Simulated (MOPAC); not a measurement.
**PM6-D3 run of NH3 (ammonia)**

We compute a structure relaxation of NH3 (ammonia). 

The results are computed with MOPAC 23.2.5.

4 further runs of the same task are left out: 4 set aside as unsound or not needed.

### 1 The system as given

The species is NH3 (4 atoms), meant as a singlet with charge 0. SMILES: `N`. All atoms were displaced at random from a relaxed shape. The run starts from this shape.

Bond lengths: N1–H2 1.007 Å, N1–H3 0.998 Å, N1–H4 1.011 Å. Angles: H2–N1–H3 108.3°, H2–N1–H4 108.4°, H3–N1–H4 106.5°.

### 2 A geometry optimisation at PM6-D3

The input, calc.mop:

```
pm6-d3 cycles=300 bonds gradients ef gnorm=0.02 disp aux(precision=6) t=10m threads=1
H3N

N     -0.066907     0.245357     0.115843
H      0.487312    -0.292658     0.761910
H     -0.877854    -0.286028    -0.118866
H      0.459690     0.357256    -0.739337
```

Command:

```bash
mopac calc.mop
```

Q: Predict the results. Wanted: total energy at the end; dipole moment; HOMO energy; LUMO energy; HOMO–LUMO gap; dispersion energy; heat of formation.

**Answer.** As computed:

Level: PM6-D3.

| quantity | value |
| --- | --- |
| total energy at the end | -8.10347 Eh |
| dipole moment | 2.25 D |
| HOMO energy | -10.10 eV |
| LUMO energy | 4.38 eV |
| HOMO–LUMO gap | 14.48 eV |
| dispersion energy | -0.06 kJ/mol |
| heat of formation | -3.2 kcal/mol |

At the final geometry: Bond lengths: N1–H2 1.006 Å, N1–H3 1.006 Å, N1–H4 1.006 Å. Angles: H2–N1–H3 107.8°, H2–N1–H4 107.8°, H3–N1–H4 107.8°. The optimisation took 9 steps and changed the energy by -0.003 eV. The measured dipole moment is 1.47 D (NIST CCCBDB); the computed value is 0.78 D (53 %) too high. The measured heat of formation at 298 K is -10.9 kcal/mol (Active Thermochemical Tables); the method is off by +7.7 kcal/mol.

**Sources of the measured values.**

NIST CCCBDB quotes, for the gas: dipole moment 1.47 D.

Active Thermochemical Tables quotes, for the gas at 298.15 K: heat of formation -10.9 kcal/mol.

The MOPAC run behind this (4 atoms in its input) took 0.04 s of wall time on one thread of Arm Neoverse N1. The host was shared with other jobs, which can slow a run.
